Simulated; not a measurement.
Results of r²SCANh (PAW) for zinc-blende AlAs.

Settings: plane-wave cutoff 520 eV, 8×8×8 k mesh, Fermi–Dirac smearing 0.01 eV, scalar-relativistic PAW data made under PBE.

Computed at the level's own relaxed cell.

Q: What does this level give for the band gap, bulk modulus B0, width of the whole s-p valence band, equilibrium lattice constant a and smallest direct gap on the k points sampled?

A: 
- band gap: 2.25 eV (on the SCF k mesh) (indirect)
- bulk modulus B0: 78.0 GPa
- width of the whole s-p valence band: 12.75 eV
- equilibrium lattice constant a: 5.668 Å
- smallest direct gap on the k points sampled: 3.15 eV

Measured, for comparison: bulk modulus 75 GPa (0 K value with the zero-point phonon effect removed; as tabulated in Mejia-Rodriguez and Trickey (2018), arXiv:1807.09216); lattice constant a 5.649 Å (static lattice: zero-point anharmonic expansion removed; as tabulated in Mejia-Rodriguez and Trickey (2018), arXiv:1807.09216). Computed (rounded) less measured: bulk modulus +4 %, lattice constant a +0.3 %.

Spin–orbit coupling is not included.

Computed values are for the static lattice.
